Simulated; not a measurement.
**SiNH2+ (triplet): one geometry, many settings**

What do other methods and options give for SiNH2+ (triplet) at this geometry, and how long do they take?

The runs use an electronic-structure code, Gaussian basis; the settings change from run to run.

20 further runs of the same task are left out: 2 for a known fault of the program, 6 that didn't finish, 12 set aside as unsound or not needed. Runs told in other sessions of the task aren't counted.

## (1) What is computed

The geometry is a PBE0/def2-TZVP stationary point (not a proven minimum) of the parent state, kept for this charge and spin.

4 atoms, charge 1, spin multiplicity 3.

Atoms are counted from 1 here; the program's logs count them from 0.

Bond lengths: Si1–N2 1.726 Å, N2–H3 1.004 Å, N2–H4 1.004 Å. Angles: Si1–N2–H3 121.8°, Si1–N2–H4 121.8°, H3–N2–H4 116.4°.

## (2) CCSD on ROHF/cc-pVDZ

File in.yaml:

```yaml
crystal:
  periodic: [false, false, false]
  atoms:
    - {symbol: Si, position_ang: [0.000000, 0.000000, 0.651167]}
    - {symbol: N, position_ang: [0.000000, 0.000000, -1.074836]}
    - {symbol: H, position_ang: [0.000000, -0.852806, -1.603987]}
    - {symbol: H, position_ang: [0.000000, 0.852806, -1.603987]}
basis:
  gaussian: {orbitals: cc-pVDZ}
total_charge: 1
magnetization: {spin_polarized: false, initial_magnetization: 2}
correlation: {method: ccsd, electrons: valence}
scf: {lower_state_search: full}
```

Command:

```sh
$ dft run in.yaml --threads 1 --pin off --events-out ev --progress --plain --max-ram 2393MiB
```

Standard output, shortened:

```text
Functional definition: HF
  name "HF"
  cite "Fock, Z. Phys. 61, 126 (1930) doi:10.1007/BF01340294"
  parent pbe
[...]
407 factors; integrals over basis functions are off by at most 1.4e-3 eV
[...]
mean field -9365.65735167 eV, -344.1815594033 hartree, gradient 1.7e-6 eV, S^2 2.000000; 18 other end points of the search recorded, 0 dependent functions left out
[...]
determinant -9365.65735167 eV, -344.1815594033 hartree, with singles and doubles -9372.04203722 eV, -344.4161922694 hartree
determinant -9365.37693702 eV, -344.1712543549 hartree, with singles and doubles -9371.58751268 eV, -344.3994888010 hartree
determinant -9364.89995897 eV, -344.1537257348 hartree, with singles and doubles -9371.09451744 eV, -344.3813715601 hartree
determinant -9364.65748197 eV, -344.1448148696 hartree, with singles and doubles -9370.84195142 eV, -344.3720899297 hartree
determinant -9365.65735167 eV, -344.1815594033 hartree, with singles and doubles -9372.04248312 eV, -344.4162086562 hartree
determinant -9365.37693702 eV, -344.1712543549 hartree, with singles and doubles -9371.58752358 eV, -344.3994892012 hartree
6 core orbitals not correlated: weight in the atoms' cores, before any rotation towards them, 1.000 or more for the frozen orbitals, at most 0.000 for the correlated occupied ones
reference -9365.65735167 eV, -344.1815594033 hartree; 6, 4 occupied and 30, 32 virtual orbitals, 407 factors
second order -5.83134985 eV of doubles, -0.03190418 eV of singles
cycle   1  -6.38513231 eV  change   -8.6e-7 eV  update   3.7e-6
Total energy: -9372.04248398 eV, -344.4162086877 hartree
```

Wall time 2.8 s (1 thread of Arm Neoverse V2, shared host).

From the report: correlation -6.3851 eV; T1 0.035; largest double amplitude 0.07.

## (3) CASCI(4,3)/STO-3G

in.yaml, as its differences from that of step 2:

```diff
@@ -8,6 +8,6 @@
 basis:
-  gaussian: {orbitals: cc-pVDZ}
+  gaussian: {orbitals: STO-3G}
 total_charge: 1
 magnetization: {spin_polarized: false, initial_magnetization: 2}
-correlation: {method: ccsd, electrons: valence}
-scf: {lower_state_search: full}
+hamiltonian: {pseudopotentials: {relativity: none}}
+correlation: {active_space: {window: {electrons: 4, orbitals: 3}, fixed_orbitals: true}}
```

Same command.

Standard output:

```text
Functional definition: HF
  name "HF"
  cite "Fock, Z. Phys. 61, 126 (1930) doi:10.1007/BF01340294"
  parent pbe
  exchange = exact_x
  correlation = 0
186 factors; integrals over basis functions are off by at most 1.9e-5 eV
mean field evaluation 1: about -9254.4007 eV, gradient 2.6e1 eV
mean field evaluation 2: about -9254.4325 eV, gradient 2.6e1 eV
mean field evaluation 4: about -9256.7280 eV, gradient 1.2e1 eV
mean field evaluation 8: about -9257.3690 eV, gradient 4.1e-2 eV
mean field evaluation 16: about -9257.7752 eV, gradient 1.0e-1 eV
mean field evaluation 32: about -9257.3714 eV, gradient 8.7e-2 eV
mean field evaluation 64: about -9257.5753 eV, gradient 6.3e-1 eV
mean field evaluation 96: about -9257.3357 eV, gradient 1.7e-1 eV
mean field -9257.77107955 eV, -340.2168120310 hartree, gradient 2.0e-6 eV, S^2 2.000000; 12 other end points of the search recorded, 0 dependent functions left out
reference -9257.77107955 eV, -340.2168120310 hartree; 12, 10 occupied and 4, 6 virtual orbitals, 186 factors
state -9257.77107955 eV, -340.2168120310 hartree
Total energy: -9257.77107955 eV, -340.2168120310 hartree
```

Wall time 0.15 s (1 thread of Arm Neoverse V2, shared host).

From the report: 2 determinants; active occupations 2.00, 1.00, 1.00. With so small a space the active step adds no correlation: the energy is the mean field's.

## (4) CCSD/def2-mTZVP

in.yaml, as its differences from that of step 3:

```diff
@@ -8,6 +8,7 @@
 basis:
-  gaussian: {orbitals: STO-3G}
+  gaussian: {orbitals: def2-mTZVP}
 total_charge: 1
 magnetization: {spin_polarized: false, initial_magnetization: 2}
-hamiltonian: {pseudopotentials: {relativity: none}}
-correlation: {active_space: {window: {electrons: 4, orbitals: 3}, fixed_orbitals: true}}
+hamiltonian: {xc: {name: B3LYP}}
+correlation: {method: ccsd, electrons: all}
+scf: {lower_state_search: off}
```

Same command.

Standard output, shortened:

```text
Functional definition: B3LYP
  name "B3LYP"
  cite "Stephens, Devlin, Chabalowski & Frisch, J. Phys. Chem. 98, 11623 (1994) doi:10.1021/j100096a001"
  cite "Becke, Phys. Rev. A 38, 3098 (1988) doi:10.1103/PhysRevA.38.3098"
  cite "Lee, Yang & Parr, Phys. Rev. B 37, 785 (1988) doi:10.1103/PhysRevB.37.785"
  cite "Vosko, Wilk & Nusair, Can. J. Phys. 58, 1200 (1980) doi:10.1139/p80-159"
[...]
408 factors; integrals over basis functions are off by at most 1.4e-3 eV
[...]
mean field -9389.62907903 eV, -345.0625041350 hartree, gradient 3.4e-6 eV, S^2 2.000000; 0 other end points of the search recorded, 0 dependent functions left out
reference -9365.55969206 eV, -344.1779704788 hartree; 12, 10 occupied and 35, 37 virtual orbitals, 408 factors
second order -7.72224768 eV of doubles, -0.44472237 eV of singles
cycle   1  -7.88746340 eV  change    2.7e-1 eV  update   8.9e-2
[...]
cycle  10  -8.19726871 eV  change   -8.2e-6 eV  update   2.0e-5
Total energy: -9373.75696077 eV, -344.4792145475 hartree
Checks for a lower state left out: stability, starts, cluster_reference, orbital_swaps, neighbouring_geometries, increment
```

Run time: 1.5 s. Hardware: 1 thread of Arm Neoverse V2, shared host.

From the report: correlation -8.1973 eV; T1 0.016; largest double amplitude 0.07. The orbitals are Kohn-Sham ones, so correlation energy and T1 don't compare with those on Hartree-Fock orbitals.

## (5) CASSCF(2,4)/cc-pVDZ

in.yaml, as its differences from that of step 4:

```diff
@@ -8,7 +8,5 @@
 basis:
-  gaussian: {orbitals: def2-mTZVP}
+  gaussian: {orbitals: cc-pVDZ}
 total_charge: 1
 magnetization: {spin_polarized: false, initial_magnetization: 2}
-hamiltonian: {xc: {name: B3LYP}}
-correlation: {method: ccsd, electrons: all}
-scf: {lower_state_search: off}
+correlation: {active_space: {window: {electrons: 2, orbitals: 4}, states: [{multiplicity: 3, weights: [1, 1, 0.5, 1]}]}}
```

Same command.

Standard output, shortened:

```text
Functional definition: HF
  name "HF"
  cite "Fock, Z. Phys. 61, 126 (1930) doi:10.1007/BF01340294"
  parent pbe
[...]
799 factors; integrals over basis functions are off by at most 2.1e-7 eV
[...]
mean field -9365.65740284 eV, -344.1815612837 hartree, gradient 1.7e-6 eV, S^2 2.000000; 12 other end points of the search recorded, 0 dependent functions left out
reference -9365.65740284 eV, -344.1815612837 hartree; 12, 10 occupied and 30, 32 virtual orbitals, 799 factors
state -9365.54683236 eV, -344.1774978934 hartree
state -9364.57385678 eV, -344.1417417006 hartree
state -9360.10560071 eV, -343.9775363187 hartree
state -9358.44436841 eV, -343.9164871577 hartree
Total energy: -9362.46224512 eV, -344.0641414032 hartree
```

Wall time 1.9 s (1 thread of Arm Neoverse V2, shared host).

From the report: 16 determinants; active occupations (of the averaged states) 0.71, 0.57, 0.57, 0.14.

## (6) The runs in one table

Where basis and cores are those of an earlier UCCSDT(Q)/cc-pVDZ run (-9372.3158 eV), and the records show the same count of frozen orbitals and kind of state, the miss against it is given; a blank cell means that this couldn't be shown.

```csv
level,correlated,functions,energy (eV),from UCCSDT(Q) (meV),time
CCSD on ROHF/cc-pVDZ,valence,42,-9372.0425,273.3,2.8 s
"CASCI(4,3)/STO-3G",,16,-9257.7711,,0.15 s
CCSD/def2-mTZVP (on B3LYP orbitals),all,47,-9373.7570,,1.5 s
"CASSCF(2,4)/cc-pVDZ (mean of several states)",,42,-9362.4622,,1.9 s
```

## (7) What came out

| quantity | value |
| --- | --- |
| runs | 4 |
| quickest | CASCI(4,3)/STO-3G, 0.15 s |
| slowest | CCSD on ROHF/cc-pVDZ, 2.8 s |

In words: Total energies in different bases, with other cores or another treatment of relativity can't be set against each other. CCSD on ROHF/cc-pVDZ took 18 times as long as CASCI(4,3)/STO-3G; the jobs differ in more than the method.
